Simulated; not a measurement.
According to plane-wave PAW r²SCAN, ZnSiP2 in the chalcopyrite structure (I-42d) relaxes to a = 5.377 Å, c = 10.466 Å. Zn has 4 nearest neighbours from 2.36 Å (tetrahedral); Si has 4 nearest neighbours from 2.26 Å (tetrahedral); P has 4 nearest neighbours from 2.26 Å (tetrahedral). Against the elements it lies at -39 kJ/mol of atoms, with no fitted shifts.

The Kohn–Sham gap is 1.55 eV (direct). The valence maximum lies at Γ and the conduction minimum at Γ. The screened hybrid HSE06 puts the gap at 1.98 eV. Electrons at the band edge weigh 0.25, 0.25, 1.3 mₑ (principal values). The hole mass is 0.18, 0.38, 0.38 mₑ (principal values).

The bulk modulus is 93.5 GPa.

Measured, for comparison: gap (eV) 2.10 [single crystal, optical; temperature not stated; as given in Aaron D. Martinez, Emily L. Warren, Prashun Gorai et al., Energy & Environmental Science (2015), arXiv:1506.05371] against 1.55; HSE06 1.98; a (Å) 5.399 [room temperature; 293 K; as given in Aaron D. Martinez, Emily L. Warren, Prashun Gorai et al., Energy & Environmental Science (2015), arXiv:1506.05371] against 5.377; c (Å) 10.450 [room temperature; 293 K; as given in Aaron D. Martinez, Emily L. Warren, Prashun Gorai et al., Energy & Environmental Science (2015), arXiv:1506.05371] against 10.466. The calculation is for a static lattice.

The r²SCAN relaxation kept the symmetry of its start. The references are the lowest solids computed at this level, not always the standard phases.

Potentials: the later of the program's two PAW sets.
